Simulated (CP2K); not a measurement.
# ClF (chlorine monofluoride): AM1, part 2 of 2

CP2K 2026.2.

## Step 3: The triplet

The input, molecule.xyz:

```xyz
2

F      0.000000     0.000000     0.031290
Cl     0.000000     0.000000     1.650960
```

The input, molecule.inp:

```
&GLOBAL
    PROJECT_NAME molecule
    RUN_TYPE ENERGY
    PRINT_LEVEL MEDIUM
&END GLOBAL
&FORCE_EVAL
    METHOD QS
    &DFT
        MULTIPLICITY 3
        SPIN_POLARIZED T
        ! Quickstep
        &QS
            METHOD AM1
            EPS_DEFAULT 1.0E-10
            &SE
                &COULOMB
                    CUTOFF [angstrom] 50
                    RC_RANGE [angstrom] 0
                &END COULOMB
                &EXCHANGE
                    CUTOFF [angstrom] 50
                    RC_RANGE [angstrom] 0
                &END EXCHANGE
            &END SE
        &END QS
        ! cluster boundary conditions
        &POISSON
            PERIODIC NONE
            POISSON_SOLVER ANALYTIC
        &END POISSON
        ! SCF settings
        &SCF
            SCF_GUESS ATOMIC
            EPS_SCF 1.0E-06
            MAX_SCF 80
            ADDED_MOS 2
            &DIAGONALIZATION
                ALGORITHM STANDARD
            &END DIAGONALIZATION
            &MIXING
                METHOD DIRECT_P_MIXING
                ALPHA 0.4
            &END MIXING
        &END SCF
        ! extra output
        &PRINT
            &MOMENTS
                PERIODIC F
                REFERENCE COM
                MAX_MOMENT 1
            &END MOMENTS
            &MO ON
                ENERGIES T
                OCCUPATION_NUMBERS T
                NDIGITS 6
                &EACH
                    QS_SCF 0
                &END EACH
                ADD_LAST NUMERIC
            &END MO
            &HIRSHFELD OFF
            &END HIRSHFELD
        &END PRINT
    &END DFT
    &SUBSYS
        ! vacuum box
        &CELL
            ABC 16 16 17.6
            PERIODIC NONE
        &END CELL
        &TOPOLOGY
            COORD_FILE_NAME molecule.xyz
            COORD_FILE_FORMAT XYZ
            &CENTER_COORDINATES
            &END CENTER_COORDINATES
        &END TOPOLOGY
    &END SUBSYS
&END FORCE_EVAL
```

The run is started by

```console
$ OMP_NUM_THREADS=1 cp2k.psmp -i molecule.inp > molecule.out 2>&1
```

What it wrote:

```text
CP2K| version string:                                       CP2K version 2026.2
 CP2K| Input file name                                              molecule.inp

 GLOBAL| Basis set file name                                           BASIS_SET
 GLOBAL| Potential file name                                           POTENTIAL
 GLOBAL| Coordinate file name                                       molecule.xyz
 GLOBAL| Method name                                                        CP2K
 GLOBAL| Project name                                                   molecule
 GLOBAL| Run type                                                         ENERGY
 GLOBAL| FFT library                                                       FFTW3
 GLOBAL| Diagonalization library                                       ScaLAPACK
 GLOBAL| Global print level                                               MEDIUM
 GLOBAL| Total number of message passing processes                             1
 GLOBAL| Number of threads for this process                                    1
 GLOBAL| CPU model name                                                  UNKNOWN

 CELL| Volume [angstrom^3]:                                          4505.600000
 CELL| Vector a [angstrom]:      16.000     0.000     0.000   |a| =    16.000000
 CELL| Vector b [angstrom]:       0.000    16.000     0.000   |b| =    16.000000
 CELL| Vector c [angstrom]:       0.000     0.000    17.600   |c| =    17.600000
 CELL| Angle (b,c), alpha [degree]:                                    90.000000
 CELL| Angle (a,c), beta  [degree]:                                    90.000000
 CELL| Angle (a,b), gamma [degree]:                                    90.000000
 CELL| Numerically orthorhombic:                                             YES
 CELL| Periodicity                                                          NONE

 GENERATE|  Preliminary Number of Bonds generated:                             0
 GENERATE|  Achieved consistency in connectivity generation.

                                   2008 - 2015

 SEMIEMPIRICAL|                             Coulomb Integral cutoff/taper values
 SEMIEMPIRICAL| Cutoff [a.u.]                                             94.486
 SEMIEMPIRICAL| Taper  [a.u.]                                             94.486
 SEMIEMPIRICAL| Range  [a.u.]                                              0.000

 SEMIEMPIRICAL|                            Exchange Integral cutoff/taper values
 SEMIEMPIRICAL| Cutoff [a.u.]                                             94.486
 SEMIEMPIRICAL| Taper  [a.u.]                                             94.486
 SEMIEMPIRICAL| Range  [a.u.]                                              0.000

 *** WARNING in qs_environment.F:2210 :: More added MOs requested than     ***
 *** available. The full set of unoccupied MOs will be used. Use           ***
 *** 'ADDED_MOS -1' to always use all available MOs and to get rid of this ***
 *** warning.                                                              ***

 ATOMIC KIND INFORMATION

  1. Atomic kind: F                                     Number of atoms:       1

     Orbital Basis Set                                           Fluorine_STO-6G

       Number of orbital shell sets:                                           2
       Number of orbital shells:                                               2
       Number of primitive Cartesian functions:                               12
       Number of Cartesian basis functions:                                    4
       Number of spherical basis functions:                                    4
       Norm type:                                                              2

     AE Potential information for                                       Fluorine
       Gaussian exponent of the core charge distribution:               3.858025
       Electronic configuration (s p d ...):                       2   5   0   0

  2. Atomic kind: Cl                                    Number of atoms:       1

     Orbital Basis Set                                           Chlorine_STO-6G

       Number of orbital shell sets:                                           2
       Number of orbital shells:                                               2
       Number of primitive Cartesian functions:                               12
       Number of Cartesian basis functions:                                    4
       Number of spherical basis functions:                                    4
       Norm type:                                                              2

     AE Potential information for                                       Chlorine
       Gaussian exponent of the core charge distribution:               2.040608
       Electronic configuration (s p d ...):                       2   5   0   0

 MOLECULE KIND INFORMATION

 All atoms are their own molecule, skipping detailed information

 TOTAL NUMBERS AND MAXIMUM NUMBERS

  Total number of            - Atomic kinds:                                   2
                             - Atoms:                                          2
                             - Shell sets:                                     4
                             - Shells:                                         4
                             - Primitive Cartesian functions:                 24
                             - Cartesian basis functions:                      8
                             - Spherical basis functions:                      8

  Maximum angular momentum of the orbital basis functions:                     1

 MODULE QUICKSTEP: ATOMIC COORDINATES IN ANGSTROM

   Atom Kind Element         X             Y             Z       Z(eff)     Mass
      1    1 F     9      8.000000      8.000000      7.990165   7.0000  18.9984
      2    2 Cl   17      8.000000      8.000000      9.609835   7.0000  35.4530

 SCF PARAMETERS         Density guess:                                    ATOMIC
                        --------------------------------------------------------
                        max_scf:                                              80
                        max_scf_history:                                       0
                        max_diis:                                              4
                        --------------------------------------------------------
                        eps_scf:                                        1.00E-06
                        eps_scf_history:                                0.00E+00
                        eps_diis:                                       1.00E-01
                        eps_eigval:                                     1.00E-05
                        --------------------------------------------------------
                        level_shift [a.u.]:                             0.000000
                        added MOs                                         0    2
                        --------------------------------------------------------
                        Mixing method:                           DIRECT_P_MIXING
                        --------------------------------------------------------
                        No outer SCF

 PW_GRID| Information for grid number                                          1
 PW_GRID| Cutoff [a.u.]                                                      1.0
 PW_GRID| spherical cutoff:                                                   NO
 PW_GRID|   Bounds   1             -7       7                Points:          15
 PW_GRID|   Bounds   2             -7       7                Points:          15
 PW_GRID|   Bounds   3             -7       7                Points:          15
 PW_GRID| Volume element (a.u.^3)   9.009         Volume (a.u.^3)     30405.2963
 PW_GRID| Grid span                                                    FULLSPACE

 POISSON| Solver                                                        ANALYTIC
 POISSON| Periodicity                                                       NONE

 Extrapolation method: initial_guess

 Spin 1

 Number of electrons:                                                          8
 Number of occupied orbitals:                                                  8
 Number of molecular orbitals:                                                 8

 Spin 2

 Number of electrons:                                                          6
 Number of occupied orbitals:                                                  6
 Number of molecular orbitals:                                                 8

 Number of orbital functions:                                                  8
 Number of independent orbital functions:                                      8

 SCF WAVEFUNCTION OPTIMIZATION

  Step     Update method      Time    Convergence         Total energy    Change
  ------------------------------------------------------------------------------
     1 P_Mix/Diag. 0.40E+00    0.0     0.60735619       -30.3003257728 -3.03E+01
     2 P_Mix/Diag. 0.40E+00    0.0     0.30401338       -30.6588227681 -3.58E-01
     3 P_Mix/Diag. 0.40E+00    0.0     0.18636470       -30.9239907444 -2.65E-01
     4 P_Mix/Diag. 0.40E+00    0.0     0.11762545       -31.1020423688 -1.78E-01
     5 P_Mix/Diag. 0.40E+00    0.0     0.07412797       -31.2160580802 -1.14E-01
     6 DIIS/Diag.  0.47E-02    0.0     0.17406568       -31.2872242633 -7.12E-02
     7 P_Mix/Diag. 0.40E+00    0.0     0.01227599       -31.3989291891 -1.12E-01
     8 DIIS/Diag.  0.10E-02    0.0     0.00960843       -31.3990023645 -7.32E-05
     9 DIIS/Diag.  0.21E-02    0.0     0.00394446       -31.3991476575 -1.45E-04
    10 DIIS/Diag.  0.49E-03    0.0     0.00254660       -31.3991594751 -1.18E-05
    11 DIIS/Diag.  0.10E-03    0.0     0.00050892       -31.3991606064 -1.13E-06
    12 DIIS/Diag.  0.14E-03    0.0     0.00033799       -31.3991605753  3.11E-08
    13 DIIS/Diag.  0.18E-05    0.0     0.00000283       -31.3991606359 -6.06E-08
    14 DIIS/Diag.  0.44E-06    0.0     0.00000502       -31.3991606359 -9.90E-12
    15 DIIS/Diag.  0.89E-07    0.0     0.00000168       -31.3991606359 -3.50E-12
    16 DIIS/Diag.  0.20E-06    0.0     0.00000022       -31.3991606359  6.47E-13

  *** SCF run converged in    16 steps ***

  Core-core repulsion energy [eV]:                            386.82785080345161
  Core Hamiltonian energy [eV]:                             -1411.71189141110654
  Two-electron integral energy [eV]:                          340.93885553967266
  Electronic energy [eV]:                                   -1241.24246364127021

  Total energy [eV]:                                         -854.41461283781859

  Atomic reference energy [eV]:                               856.56528714647959
  Heat of formation [kcal/mol]:                                49.59573169517444

 MO| ALPHA EIGENVALUES AND OCCUPATION NUMBERS
 MO|
 MO|  Index      Eigenvalue [a.u.]        Eigenvalue [eV]             Occupation
 MO|      1              -1.802474             -49.047807               1.000000
 MO|      2              -1.424308             -38.757395               1.000000
 MO|      3              -0.731357             -19.901246               1.000000
 MO|      4              -0.648458             -17.645436               1.000000
 MO|      5              -0.615893             -16.759299               1.000000
 MO|      6              -0.482694             -13.134778               1.000000
 MO|      7              -0.456369             -12.418430               1.000000
 MO|      8              -0.365850              -9.955276               1.000000
 MO| Sum:                                                               8.000000
 MO| E(Fermi):           -0.365850 a.u.         -9.955276 eV

 MO| BETA EIGENVALUES AND OCCUPATION NUMBERS
 MO|
 MO|  Index      Eigenvalue [a.u.]        Eigenvalue [eV]             Occupation
 MO|      1              -1.643090             -44.710751               1.000000
 MO|      2              -1.331853             -36.241576               1.000000
 MO|      3              -0.626296             -17.042374               1.000000
 MO|      4              -0.585106             -15.921555               1.000000
 MO|      5              -0.491036             -13.361764               1.000000
 MO|      6              -0.426395             -11.602795               1.000000
 MO|      7              -0.091104              -2.479058               0.000000
 MO|      8               0.072941               1.984815               0.000000
 MO| Sum:                                                               6.000000
 MO| E(Fermi):           -0.426395 a.u.        -11.602795 eV
 MO| Band gap:            0.335291 a.u.          9.123737 eV

 POPULATION ANALYSIS

 # Atom  Element  Kind  Atomic population (alpha,beta)   Net charge  Spin moment
      1     F        1           4.000000     3.044130    -0.044130     0.955870
      2     Cl       2           4.000000     2.955870     0.044130     1.044130
 # Total charge and spin         8.000000     6.000000     0.000000

 SE_DIPOLE| Dipole type                                             non-periodic
 SE_DIPOLE| Moment [a.u.]          -0.00000000       0.00000000      -0.16054799
 SE_DIPOLE| Moment [Debye]         -0.00000000       0.00000000      -0.40807226
 SE_DIPOLE| Derivative [a.u.]       0.00000000       0.00000000       0.00000000

 ENERGY| Total FORCE_EVAL ( QS ) energy [hartree]            -31.399160635924673

 MEMORY| Estimated peak process memory [MiB]                                 138

 -------------------------------------------------------------------------------
 ----                             MULTIGRID INFO                            ----
 -------------------------------------------------------------------------------
 total grid count     :           600              cutoff [a.u.]            1.00

 -------------------------------------------------------------------------------
 -                                                                             -
 -                                T I M I N G                                  -
 -                                                                             -
 -------------------------------------------------------------------------------
 SUBROUTINE                       CALLS  ASD         SELF TIME        TOTAL TIME
                                MAXIMUM       AVERAGE  MAXIMUM  AVERAGE  MAXIMUM
 CP2K                                 1  1.0    0.003    0.003    0.039    0.039
 qs_energies                          1  2.0    0.000    0.000    0.031    0.031
 scf_env_do_scf                       1  3.0    0.000    0.000    0.030    0.030
 scf_env_do_scf_inner_loop           16  4.0    0.001    0.001    0.030    0.030
 qs_scf_new_mos                      16  5.0    0.000    0.000    0.022    0.022
 calculate_dm_sparse                 32  6.0    0.000    0.000    0.014    0.014
 cp_dbcsr_plus_fm_fm_t               32  7.0    0.000    0.000    0.014    0.014
 dbcsr_multiply_generic              32  8.0    0.001    0.001    0.011    0.011
 qs_ks_update_qs_env                 16  5.0    0.000    0.000    0.006    0.006
 rebuild_ks_matrix                   16  6.0    0.000    0.000    0.006    0.006
 build_se_fock_matrix                16  7.0    0.000    0.000    0.006    0.006
 make_m2s                            64  9.0    0.000    0.000    0.005    0.005
 build_fock_matrix_coulomb           16  8.0    0.000    0.000    0.005    0.005
 dbcsr_finalize                     451  9.9    0.001    0.001    0.003    0.003
 qs_init_subsys                       1  2.0    0.001    0.001    0.003    0.003
 -------------------------------------------------------------------------------

 -------------------------------------------------------------------------------
```

It took 0.28 s on 1 thread of Arm Neoverse V1, shared host.

## Step 4: What came out

The summary covers parts 1 to 2.

At AM1:

| quantity | value |
| --- | --- |
| singlet: total energy | -31.49429 Eh |
| singlet: dipole moment | 0.93 D |
| singlet: HOMO energy | -12.32 eV |
| singlet: LUMO energy | 0.14 eV |
| singlet: HOMO–LUMO gap | 12.46 eV |
| singlet: heat of formation | -10.1 kcal/mol |
| triplet: total energy | -31.39916 Eh |
| triplet: dipole moment | 0.41 D |
| triplet: HOMO energy (highest over α and β) | -9.96 eV |
| triplet: LUMO energy (lowest over α and β) | -2.48 eV |
| triplet: heat of formation | 49.6 kcal/mol |
| vertical energy of the triplet above the singlet | 2.589 eV |

At this shape the triplet lies 2.59 eV (250 kJ/mol) above the singlet. Experiment gives 0.88 D for the dipole moment (NIST CCCBDB), so the computed value is 0.05 D (6 %) too high.
